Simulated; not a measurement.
According to r²SCAN (plane waves, PAW), K2S in the anti-fluorite structure (Fm-3m) relaxes to a = 7.406 Å. K has 4 nearest neighbours from 3.21 Å (tetrahedral); S has 8 nearest neighbours from 3.21 Å (cubic). Its formation energy from the elements is -1.26 eV/atom, with no fitted shifts.

It is gapped at this level: 2.75 eV (indirect). The valence maximum lies at X and the conduction minimum at Γ. The screened hybrid HSE06 puts the gap at 3.31 eV. The electron mass is 0.37 mₑ (isotropic).

The bulk modulus is 202 kbar. The relaxed-ion elastic constants in GPa are C11 = 35.2, C12 = 12.7, C44 = 9.0. The elastic constants imply a Debye temperature near 240 K. Perturbation theory gives ε∞ = 2.91. Letting the ions move raises it to ε0 = 5.69. Born charges are K +0.97, S -1.93 e. Without the LO–TO term the highest mode at Γ lies at 21.0 meV. Bader charges are K +0.78, S -1.56 e.

Measured, for comparison: a (Å) 7.391 [temperature not stated; as given in Syrotyuk, Shved, Condensed Matter Physics (2015), arXiv:1510.06546] against 7.406; ΔH_f (eV/atom) -1.31 [room temperature; 298 K; as given in Yubo Zhang, Daniil A. Kitchaev, Julia Yang et al., npj Computational Materials (2018), doi:10.1038/s41524-018-0065-z] against -1.26. The calculation is for a static lattice.

Symmetry was held in the r²SCAN relaxation; of distortions, only those at the zone centre were tested. The references are the lowest solids computed at this level, not always the standard phases.

Potentials: the later of the program's two PAW sets.
